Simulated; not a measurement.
# BNH2 (triplet): the correlation ladder at a displaced geometry (v2), cc-pVDZ, part 2 of 2

Gaussian basis; cc-pVDZ, core rule «outside noble gas», up to 2 orbitals frozen. Earlier steps stand in the parts before.

**9. CASSCF and MRCISD+Q, 10 electrons in 10 orbitals**

Contents of in.yaml:

```yaml
crystal:
  periodic: [false, false, false]
  atoms:
    - {symbol: B, position_ang: [0.089570, -0.000488, 0.851856]}
    - {symbol: N, position_ang: [-0.075304, 0.007886, -0.504007]}
    - {symbol: H, position_ang: [0.001316, -0.865488, -1.075610]}
    - {symbol: H, position_ang: [0.084425, 0.761142, -1.057396]}
basis:
  gaussian: {orbitals: cc-pVDZ}
magnetization: {spin_polarized: false, initial_magnetization: 2}
correlation: {method: fic_mrcisd_q, electrons: outside_noble_gas, active_space: {window: {electrons: 10, orbitals: 10}, shells: [{species: B, l: s, shell: 2}, {species: B, l: p, shell: 2}, {species: H, l: s, shell: 1}, {species: "N", l: s, shell: 2}, {species: "N", l: p, shell: 2}]}}
```

Run with:

```console
dft run in.yaml --threads 1 --pin off --events-out ev --progress --plain --max-ram 2393MiB
```

Log, cut to the lines that bear on the results:

```text
Functional definition: HF
  name "HF"
  cite "Fock, Z. Phys. 61, 126 (1930) doi:10.1007/BF01340294"
  parent pbe
[...]
718 factors; integrals over basis functions are off by at most 2.4e-7 eV
[...]
mean field -2182.34011938 eV, -80.1995201441 hartree, gradient 2.6e-6 eV, S^2 2.000000; 2 other end points of the search recorded, 0 dependent functions left out
reference -2182.34011938 eV, -80.1995201441 hartree; 8, 6 occupied and 30, 32 virtual orbitals, 718 factors
state -2185.34305187 eV, -80.3098758776 hartree
contracted CI cycle   1: correlation 0.00000000 eV, 0.0000000000 hartree, residual 1.78e1 eV
contracted CI cycle   2: correlation -3.19580483 eV, -0.1174436615 hartree, residual 3.17e0 eV
contracted CI cycle   3: correlation -3.30580961 eV, -0.1214862624 hartree, residual 6.97e-1 eV
contracted CI cycle   4: correlation -3.31171587 eV, -0.1217033135 hartree, residual 1.96e-1 eV
contracted CI cycle   5: correlation -3.31214323 eV, -0.1217190188 hartree, residual 5.10e-2 eV
contracted CI cycle   6: correlation -3.31217106 eV, -0.1217200413 hartree, residual 1.28e-2 eV
contracted CI cycle   7: correlation -3.31217284 eV, -0.1217201067 hartree, residual 3.46e-3 eV
contracted CI cycle   8: correlation -3.31217296 eV, -0.1217201112 hartree, residual 8.61e-4 eV
state -2185.34305187 eV, -80.3098758776 hartree; corrected -2188.79911029 eV, -80.4368836820 hartree
Total energy: -2188.79911029 eV, -80.4368836820 hartree
Checks for a lower state left out: starts, orbital_swaps
```

It took 13 s on 1 thread of Arm Neoverse V1, shared host; peak memory 0.81 GiB.

From the report: 63,504 determinants; active occupations 1.99, 1.98, 1.97, 1.97, 1.00, 1.00, 0.03, 0.02, 0.02, 0.02.

**10. CASSCF and MRCISD+Q(relaxed), 10 electrons in 10 orbitals**

Contents of in.yaml:

```yaml
crystal:
  periodic: [false, false, false]
  atoms:
    - {symbol: B, position_ang: [0.089570, -0.000488, 0.851856]}
    - {symbol: N, position_ang: [-0.075304, 0.007886, -0.504007]}
    - {symbol: H, position_ang: [0.001316, -0.865488, -1.075610]}
    - {symbol: H, position_ang: [0.084425, 0.761142, -1.057396]}
basis:
  gaussian: {orbitals: cc-pVDZ}
magnetization: {spin_polarized: false, initial_magnetization: 2}
correlation: {method: fic_mrcisd_q_relaxed, electrons: outside_noble_gas, active_space: {window: {electrons: 10, orbitals: 10}, shells: [{species: B, l: s, shell: 2}, {species: B, l: p, shell: 2}, {species: H, l: s, shell: 1}, {species: "N", l: s, shell: 2}, {species: "N", l: p, shell: 2}]}}
```

Launched as before.

Log, cut to the lines that bear on the results:

```text
Functional definition: HF
  name "HF"
  cite "Fock, Z. Phys. 61, 126 (1930) doi:10.1007/BF01340294"
  parent pbe
[...]
718 factors; integrals over basis functions are off by at most 2.4e-7 eV
[...]
mean field -2182.34011938 eV, -80.1995201441 hartree, gradient 2.6e-6 eV, S^2 2.000000; 2 other end points of the search recorded, 0 dependent functions left out
reference -2182.34011938 eV, -80.1995201441 hartree; 8, 6 occupied and 30, 32 virtual orbitals, 718 factors
state -2185.34305187 eV, -80.3098758776 hartree
contracted CI cycle   1: correlation -0.00000000 eV, -0.0000000000 hartree, residual 1.78e1 eV
contracted CI cycle   2: correlation -3.19580483 eV, -0.1174436615 hartree, residual 3.31e0 eV
contracted CI cycle   3: correlation -3.31883466 eV, -0.1219649240 hartree, residual 9.84e-1 eV
contracted CI cycle   4: correlation -3.33103486 eV, -0.1224132733 hartree, residual 4.84e-1 eV
contracted CI cycle   5: correlation -3.33408991 eV, -0.1225255444 hartree, residual 2.72e-1 eV
contracted CI cycle   6: correlation -3.33509329 eV, -0.1225624178 hartree, residual 1.49e-1 eV
contracted CI cycle   7: correlation -3.33537456 eV, -0.1225727544 hartree, residual 7.30e-2 eV
contracted CI cycle   8: correlation -3.33543825 eV, -0.1225750949 hartree, residual 3.54e-2 eV
contracted CI cycle   9: correlation -3.33545244 eV, -0.1225756164 hartree, residual 1.71e-2 eV
contracted CI cycle  10: correlation -3.33545590 eV, -0.1225757435 hartree, residual 8.03e-3 eV
contracted CI cycle  11: correlation -3.33545667 eV, -0.1225757718 hartree, residual 4.31e-3 eV
contracted CI cycle  12: correlation -3.33545689 eV, -0.1225757799 hartree, residual 2.34e-3 eV
contracted CI cycle  13: correlation -3.33545696 eV, -0.1225757825 hartree, residual 1.26e-3 eV
state -2185.34305187 eV, -80.3098758776 hartree; corrected -2188.82856095 eV, -80.4379659737 hartree
Total energy: -2188.82856095 eV, -80.4379659737 hartree
Checks for a lower state left out: starts, orbital_swaps
```

It took 21 s on 1 thread of Arm Neoverse V1, shared host; peak memory 0.82 GiB.

From the report: 63,504 determinants; active occupations 1.99, 1.98, 1.97, 1.97, 1.00, 1.00, 0.03, 0.02, 0.02, 0.02.

**11. CASSCF and NEVPT2, 10 electrons in 10 orbitals**

Contents of in.yaml:

```yaml
crystal:
  periodic: [false, false, false]
  atoms:
    - {symbol: B, position_ang: [0.089570, -0.000488, 0.851856]}
    - {symbol: N, position_ang: [-0.075304, 0.007886, -0.504007]}
    - {symbol: H, position_ang: [0.001316, -0.865488, -1.075610]}
    - {symbol: H, position_ang: [0.084425, 0.761142, -1.057396]}
basis:
  gaussian: {orbitals: cc-pVDZ}
magnetization: {spin_polarized: false, initial_magnetization: 2}
correlation: {method: sc_nevpt2, electrons: outside_noble_gas, active_space: {window: {electrons: 10, orbitals: 10}, shells: [{species: B, l: s, shell: 2}, {species: B, l: p, shell: 2}, {species: H, l: s, shell: 1}, {species: "N", l: s, shell: 2}, {species: "N", l: p, shell: 2}]}}
```

Launched as before.

Log:

```text
Functional definition: HF
  name "HF"
  cite "Fock, Z. Phys. 61, 126 (1930) doi:10.1007/BF01340294"
  parent pbe
  exchange = exact_x
  correlation = 0
718 factors; integrals over basis functions are off by at most 2.4e-7 eV
mean field evaluation 1: about -2180.0454 eV, gradient 2.3e1 eV
mean field evaluation 2: about -2180.0459 eV, gradient 2.3e1 eV
mean field evaluation 4: about -2182.2917 eV, gradient 3.0e0 eV
mean field evaluation 8: about -2182.3401 eV, gradient 1.8e-4 eV
mean field evaluation 16: about -2182.2004 eV, gradient 1.8e0 eV
mean field -2182.34011938 eV, -80.1995201441 hartree, gradient 2.6e-6 eV, S^2 2.000000; 2 other end points of the search recorded, 0 dependent functions left out
reference -2182.34011938 eV, -80.1995201441 hartree; 8, 6 occupied and 30, 32 virtual orbitals, 718 factors
state -2185.34305187 eV, -80.3098758776 hartree
state -2185.34305187 eV, -80.3098758776 hartree; corrected -2187.99842970 eV, -80.4074592130 hartree
Total energy: -2187.99842970 eV, -80.4074592130 hartree
Checks for a lower state left out: starts, orbital_swaps
```

It took 6 s on 1 thread of Arm Neoverse V1, shared host.

From the report: 63,504 determinants; active occupations 1.99, 1.98, 1.97, 1.97, 1.00, 1.00, 0.03, 0.02, 0.02, 0.02.

**12. How many determinants matter**

Natural occupations of the CASSCF valence state about the gap (report; correlated orbitals 2 to 10): 1.980, 1.975, 1.968, 1.001, 1.000, 0.032, 0.024, 0.019, 0.017. The count of effectively unpaired electrons, Σ n²(2 − n)², is 2.02; a single determinant of this spin has 2.

**13. The ladder**

The yardstick is UCCSDT(Q), where the cluster series has nearly closed. Rows without a time are mean-field rows or come out of runs for another level: lower rungs of the coupled-cluster runs, CASSCF and MRCISD of the multireference runs, or the Hartree-Fock search.

Differences are taken before rounding.

| method | energy from the lowest ROHF (kJ/mol) | from UCCSDT(Q) (kJ/mol) | time |
| --- | --- | --- | --- |
| ROHF | 0.0 | +626.8 |  |
| UHF | -6.6 | +620.2 |  |
| RMP2 | -556.8 | +69.9 |  |
| UMP2 | -559.1 | +67.7 |  |
| CISD | -573.3 | +53.5 | 1.1 s |
| RCCSD | -607.2 | +19.6 |  |
| UCCSD | -607.2 | +19.6 |  |
| RCCSD(T) | -623.8 | +3.0 | 0.99 s |
| UCCSD(T) | -623.8 | +3.0 | 0.96 s |
| BCCD(T) | -623.7 | +3.1 | 1.2 s |
| RCCSDT | -625.4 | +1.4 |  |
| UCCSDT | -625.4 | +1.4 |  |
| RCCSDT(Q) | -626.7 | +0.1 | 23 s |
| UCCSDT(Q) | -626.8 | 0 | 21 s |
| CASSCF valence | -289.7 | +337.0 |  |
| NEVPT2 valence | -545.9 | +80.8 | 6 s |
| MRCISD valence | -609.3 | +17.5 |  |
| MRCISD+Q valence | -623.2 | +3.6 | 13 s |
| MRCISD+Q(relaxed) valence | -626.0 | +0.7 | 21 s |

Among the levels timed on like hardware and quicker than the yardstick, those that no quicker one beats, quickest first: UCCSD(T) (0.96 s, +3.0 kJ/mol).

**14. Outcome**

This closing draws on all 2 parts.

```
                                quantity                                                                                                value
           UCCSDT(Q) from the ROHF energy                                                                                           -6.4962 eV
                     RMP2 from UCCSDT(Q)                                                                                         +69.9 kJ/mol
                     UMP2 from UCCSDT(Q)                                                                                         +67.7 kJ/mol
                    RCCSD from UCCSDT(Q)                                                                                         +19.6 kJ/mol
                 RCCSD(T) from UCCSDT(Q)                                                                                          +3.0 kJ/mol
                 UCCSD(T) from UCCSDT(Q)                                                                                          +3.0 kJ/mol
                RCCSDT(Q) from UCCSDT(Q)                                                                                          +0.1 kJ/mol
           NEVPT2 valence from UCCSDT(Q)                                                                                         +80.8 kJ/mol
         MRCISD+Q valence from UCCSDT(Q)                                                                                          +3.6 kJ/mol
MRCISD+Q(relaxed) valence from UCCSDT(Q)                                                                                          +0.7 kJ/mol
       levels within 1 kcal/mol (43 meV)  RCCSD(T), UCCSD(T), BCCD(T), RCCSDT, UCCSDT, RCCSDT(Q), MRCISD+Q valence, MRCISD+Q(relaxed) valence
                           T1 diagnostic                                                                                                0.024
          effectively unpaired electrons                                                                                                 2.02
```

In words: RCCSD(T) misses by +3.0 kJ/mol, 0.5 % of the correlation energy. One determinant dominates. Of the multireference levels listed MRCISD+Q(relaxed) valence comes nearest in total energy (+0.7 kJ/mol), which doesn't show that its space is the better one. These misses are within one basis, not against nature; the frozen cores of restricted and unrestricted runs differ, which can shift their rows.

With open shells the CI space here admits some higher excitations, so it is larger than plain CISD.

For cost: UCCSD(T) gets within 3.0 kJ/mol in 0.96 s, where UCCSDT(Q) took 21 s.
